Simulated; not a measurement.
**BSiH₃ (triplet): correlated methods under varied settings at distance B1–H4 along a hydrogen transfer = 1.430 Å**

Aim: run BSiH₃ (triplet) at one geometry under a spread of methods and options, and see what each costs and gives.

Method: the settings change from run to run; program: unnamed code, Gaussian basis.

12 further runs of the same task are left out: 4 for a known fault of the program, 6 that didn't finish, 2 set aside as unsound or not needed.

### Step 1. What is computed

The geometry derives from fragments relaxed apart (PBE0/def2-TZVP) and kept rigid, so it is no stationary point. A hydrogen atom is moved between rigid fragments.

5 atoms, charge 0, spin multiplicity 3.

Atoms are counted from 1 here; the program's logs count them from 0.

Bond lengths: B1–H2 1.193 Å, B1–H3 1.193 Å, B1–H4 1.430 Å, H4–Si5 1.535 Å. Angles: H2–B1–H3 120.0°, H2–B1–H4 120.0°, H3–B1–H4 120.0°, B1–H4–Si5 180.0°.

Coordinates:

```
B    -1.99216    0.00000    0.00000
H    -2.58889    1.03357    0.00000
H    -2.58889   -1.03357    0.00000
H    -0.56216    0.00000    0.00000
Si    0.97284    0.00000    0.00000
```

### Step 2. HF/def2-mTZVP

in.yaml

```yaml
crystal:
  periodic: [false, false, false]
  atoms:
    - {symbol: B, position_ang: [-1.992158, 0.000000, 0.000000]}
    - {symbol: H, position_ang: [-2.588892, 1.033571, 0.000000]}
    - {symbol: H, position_ang: [-2.588892, -1.033571, 0.000000]}
    - {symbol: H, position_ang: [-0.562158, 0.000000, 0.000000]}
    - {symbol: Si, position_ang: [0.972842, 0.000000, 0.000000]}
basis:
  gaussian: {orbitals: def2-mTZVP}
magnetization: {spin_polarized: true, initial_magnetization: 2}
hamiltonian: {xc: hf}
scf: {lower_state_search: full}
output: {orbitals: {seedname: orbitals}}
```

The run is started by

```bash
$ dft run in.yaml --threads 1 --pin off --events-out ev --progress --plain --max-ram 2393MiB
```

The program printed:

```text
Functional definition: HF
  name "HF"
  cite "Fock, Z. Phys. 61, 126 (1930) doi:10.1007/BF01340294"
  parent pbe
  exchange = exact_x
  correlation = 0
465 factors; integrals over basis functions are off by at most 9.7e-4 eV
mean field evaluation 1: about -8575.5014 eV, gradient 9.3e0 eV
mean field evaluation 2: about -8575.5022 eV, gradient 9.3e0 eV
mean field evaluation 4: about -8576.9036 eV, gradient 1.8e0 eV
mean field evaluation 8: about -8577.1887 eV, gradient 2.5e-1 eV
mean field evaluation 16: about -8575.8135 eV, gradient 3.2e-1 eV
mean field evaluation 32: about -8575.8119 eV, gradient 2.7e-1 eV
mean field evaluation 64: about -8575.6346 eV, gradient 2.9e-1 eV
mean field evaluation 96: about -8577.1894 eV, gradient 1.2e-5 eV
mean field -8577.18939784 eV, -315.2058965428 hartree, gradient 1.2e-5 eV, S^2 2.025081; 3 other end points of the search recorded, 0 dependent functions left out
reference -8577.18939784 eV, -315.2058965428 hartree; 12, 10 occupied and 38, 40 virtual orbitals, 465 factors
Total energy: -8577.18939784 eV, -315.2058965428 hartree
```

Run time: 0.36 s. Hardware: 1 thread of AMD EPYC 9R45, shared host.

From the report: ⟨S²⟩ of the determinant 2.025 (pure triplet: 2.00).

### Step 3. CASSCF(2,6)/STO-3G

in.yaml: that of step 2 with these lines changed.

```diff
@@ -9,6 +9,4 @@
 basis:
-  gaussian: {orbitals: def2-mTZVP}
-magnetization: {spin_polarized: true, initial_magnetization: 2}
-hamiltonian: {xc: hf}
-scf: {lower_state_search: full}
-output: {orbitals: {seedname: orbitals}}
+  gaussian: {orbitals: STO-3G, fitting: {mean_field: def2-universal-jkfit}}
+magnetization: {spin_polarized: false, initial_magnetization: 2}
+correlation: {active_space: {window: {electrons: 2, orbitals: 6}}}
```

The command is unchanged.

The program printed:

```text
Functional definition: HF
  name "HF"
  cite "Fock, Z. Phys. 61, 126 (1930) doi:10.1007/BF01340294"
  parent pbe
  exchange = exact_x
  correlation = 0
257 factors; integrals over basis functions are off by at most 7.5e-3 eV
mean field evaluation 1: about -8474.1686 eV, gradient 1.3e1 eV
mean field evaluation 2: about -8474.9080 eV, gradient 4.8e0 eV
mean field evaluation 4: about -8475.4481 eV, gradient 2.7e0 eV
mean field evaluation 8: about -8475.5204 eV, gradient 5.6e-3 eV
mean field evaluation 16: about -8474.8193 eV, gradient 5.1e0 eV
mean field evaluation 32: about -8475.0068 eV, gradient 2.7e-2 eV
mean field evaluation 64: about -8475.0720 eV, gradient 5.4e0 eV
mean field -8475.52037074 eV, -311.4696287105 hartree, gradient 5.0e-7 eV, S^2 2.000000; 18 other end points of the search recorded, 0 dependent functions left out
reference -8475.52037074 eV, -311.4696287105 hartree; 12, 10 occupied and 5, 7 virtual orbitals, 257 factors
state -8475.52040347 eV, -311.4696299134 hartree
Total energy: -8475.52040347 eV, -311.4696299134 hartree
```

Run time: 0.51 s. Hardware: 1 thread of AMD EPYC 9R45, shared host.

From the report: 36 determinants; active occupations 1.00, 1.00, 0.00, 0.00, 0.00, 0.00.

### Step 4. CCSD/cc-pVDZ

in.yaml: that of step 3 with these lines changed.

```diff
@@ -9,4 +9,5 @@
 basis:
-  gaussian: {orbitals: STO-3G, fitting: {mean_field: def2-universal-jkfit}}
+  gaussian: {orbitals: cc-pVDZ}
 magnetization: {spin_polarized: false, initial_magnetization: 2}
-correlation: {active_space: {window: {electrons: 2, orbitals: 6}}}
+hamiltonian: {xc: {name: PBE}}
+correlation: {method: ccsd, electrons: valence}
```

Launched as before.

The program printed, cut to the lines that bear on the results:

```text
Functional definition: PBE
  name "PBE"
  cite "Perdew, Burke & Ernzerhof, Phys. Rev. Lett. 77, 3865 (1996) doi:10.1103/PhysRevLett.77.3865"
  parent pbe
[...]
446 factors; integrals over basis functions are off by at most 1.3e-3 eV
[...]
mean field -8592.30968618 eV, -315.7615568904 hartree, gradient 1.2e-6 eV, S^2 2.000000; 8 other end points of the search recorded, 0 dependent functions left out
[...]
6 core orbitals not correlated: weight in the atoms' cores, before any rotation towards them, 1.000 or more for the frozen orbitals, at most 0.000 for the correlated occupied ones
reference -8576.16736516 eV, -315.1683375346 hartree; 6, 4 occupied and 35, 37 virtual orbitals, 446 factors
second order -4.81346461 eV of doubles, -0.44378871 eV of singles
cycle   1  -5.71445007 eV  change   -6.4e-1 eV  update   8.0e-2
[...]
cycle  12  -6.07354447 eV  change   -9.1e-6 eV  update   8.7e-6
WARN: these amplitudes may be one of several solutions (largest doubles amplitude 0.08, level shift 0.78 eV)
Total energy: -8582.24090962 eV, -315.3915361769 hartree
```

It took 3.5 s on 1 thread of AMD EPYC 9R45, shared host.

From the report: correlation -6.0735 eV; T1 0.053; largest double amplitude 0.08. The orbitals are Kohn-Sham ones, so correlation energy and T1 don't compare with those on Hartree-Fock orbitals. The report flags that the cluster equations may have other roots.

### Step 5. BCCD(T) on ROHF/def2-mTZVP

in.yaml: that of step 4 with these lines changed.

```diff
@@ -9,5 +9,4 @@
 basis:
-  gaussian: {orbitals: cc-pVDZ}
+  gaussian: {orbitals: def2-mTZVP}
 magnetization: {spin_polarized: false, initial_magnetization: 2}
-hamiltonian: {xc: {name: PBE}}
-correlation: {method: ccsd, electrons: valence}
+correlation: {method: bccd_t, electrons: valence}
```

Launched as before.

The program printed, cut to the lines that bear on the results:

```text
Functional definition: HF
  name "HF"
  cite "Fock, Z. Phys. 61, 126 (1930) doi:10.1007/BF01340294"
  parent pbe
[...]
465 factors; integrals over basis functions are off by at most 9.7e-4 eV
[...]
mean field -8577.06019668 eV, -315.2011484879 hartree, gradient 1.5e-6 eV, S^2 2.000000; 8 other end points of the search recorded, 0 dependent functions left out
[...]
determinant -8577.06019668 eV, -315.2011484879 hartree, with singles and doubles -8581.51051560 eV, -315.3646946915 hartree
determinant -8575.61746927 eV, -315.1481292333 hartree, with singles and doubles -8580.18385734 eV, -315.3159408999 hartree
determinant -8575.52287442 eV, -315.1446529366 hartree, with singles and doubles -8580.09368404 eV, -315.3126270922 hartree
determinant -8575.44312917 eV, -315.1417223527 hartree, with singles and doubles -8579.99805818 eV, -315.3091129064 hartree
determinant -8574.93143536 eV, -315.1229179521 hartree, with singles and doubles -8579.81409808 eV, -315.3023524977 hartree
6 core orbitals not correlated: weight in the atoms' cores, before any rotation towards them, 1.000 or more for the frozen orbitals, at most 0.000 for the correlated occupied ones
reference -8577.06019668 eV, -315.2011484879 hartree; 6, 4 occupied and 38, 40 virtual orbitals, 465 factors
second order -3.42693272 eV of doubles, -0.06861941 eV of singles
cycle   1  -4.42431129 eV  change   -1.1e-1 eV  update   2.6e-2
[...]
cycle  11  -4.42539839 eV  change    5.6e-7 eV  update   1.0e-5
perturbative correction -0.16339506 eV, -0.0060046578 hartree
Total energy: -8581.64899013 eV, -315.3697835368 hartree
```

Wall time 1.9 s (1 thread of AMD EPYC 9R45, shared host).

From the report: correlation -4.5888 eV; largest double amplitude 0.08.

### Step 6. The runs in one table

Where basis and cores are those of an earlier UCCSDT(Q)/cc-pVDZ run (-8582.5906 eV), and the state is the same kind, the miss against it is given. † marks a result that the program doubts.

| level | correlated | functions | energy (eV) | from UCCSDT(Q) (meV) | time |
| --- | --- | --- | --- | --- | --- |
| HF/def2-mTZVP |  | 50 | -8577.1894 |  | 0.36 s |
| CASSCF(2,6)/STO-3G |  | 17 | -8475.5204 |  | 0.51 s |
| CCSD/cc-pVDZ (on PBE orbitals) † | valence | 47 | -8582.2409 | 349.7 | 3.5 s |
| BCCD(T) on ROHF/def2-mTZVP | valence | 50 | -8581.6490 |  | 1.9 s |

### Step 7. What came out

| quantity | value |
| --- | --- |
| runs | 4 |
| quickest | HF/def2-mTZVP, 0.36 s |
| slowest | CCSD/cc-pVDZ (on PBE orbitals) †, 3.5 s |

Total energies in different bases, with other cores or another treatment of relativity can't be set against each other. CCSD/cc-pVDZ (on PBE orbitals) † took 10 times as long as HF/def2-mTZVP; the jobs differ in more than the method. Cores frozen from Kohn-Sham orbitals shift the total energy.
